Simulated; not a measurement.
# Property card for Fe

Fe:
```xyz
1
Lattice="-1.4157 1.4157 1.4157 1.4157 -1.4157 1.4157 1.4157 1.4157 -1.4157" Properties=species:S:1:pos:R:3 pbc="T T T"
Fe     0.0000     0.0000     0.0000
```
Starting moments (μB, in the order of the atoms Fe): 2.2.

Space group Im-3m (No. 229), bcc (W type); conventional cell a = b = c = 2.831 Å, α = β = γ = 90.00°.

Method: PBE (plane waves, PAW). Structure relaxed to zero pressure with the same functional. Other levels are named where they apply.

**Cell and energy**

* **Volume per atom**: 11.35 Å³
* **Density**: 8.17 g/cm³

**Electronic structure**

- Electronic character: metallic (no gap)
- Density of states at the Fermi level: 0.99 states/eV per atom (mean over ±0.08 eV)

**Magnetism**

Magnetic order: ferromagnetic
Net moment: 2.17 μB per atom

**Mechanics**

* **Bulk modulus (Birch–Murnaghan fit)**: 192 GPa
* **Pressure derivative B′**: 5.4
* **Elastic constants (relaxed ions, GPa)**: C11 = 277, C12 = 150, C44 = 111
* **Mechanical stability**: stable (all eigenvalues of C positive)
* **Hill bulk and shear moduli**: 192 and 88.9 GPa
* **Young's modulus**: 231 GPa
* **Poisson's ratio**: 0.30
* **Debye temperature from the elastic constants**: 488 K

Measured values beside these (the calculation is for a static lattice, so differences also hold thermal and zero-point effects unless the basis says static lattice):

```tsv
quantity	measured	PBE	basis and source
a (Å)	2.853	2.831	static lattice; 0 K; static lattice: zero-point anharmonic expansion removed; as given in Daniel Mejia-Rodriguez, S. B. Trickey, Physical review. B. (2018), arXiv:1807.09216
B₀ (GPa)	174	192	static lattice; 0 K; corrected for temperature and zero-point phonon effects; as given in H. Levämäki, M. P. J. Punkkinen, K. Kokko et al., Physical Review B (2014), arXiv:1402.3671
C11 (GPa)	243	277	0 K or low temperature; 4 K; as given in Xianwei Sha, R. E. Cohen, Physical Review B (2006), arXiv:cond-mat/0612308
C12 (GPa)	138	150	0 K or low temperature; 4 K; as given in Xianwei Sha, R. E. Cohen, Physical Review B (2006), arXiv:cond-mat/0612308
C44 (GPa)	122	111	0 K or low temperature; 4 K; as given in Xianwei Sha, R. E. Cohen, Physical Review B (2006), arXiv:cond-mat/0612308
```

The PBE relaxation kept the symmetry of its start. Magnetic state: ferromagnetic, chosen from 3 collinear starts compared on coarse meshes (ties went to the first, and starts can fall back to one state), not a proven ground state. Textbook magnetic order: ferromagnetic. As this level gives no gap, shear constants depend on the k-mesh and smearing (Fermi–Dirac, 0.1 eV here).

Potentials: the earlier of the program's two PAW sets.
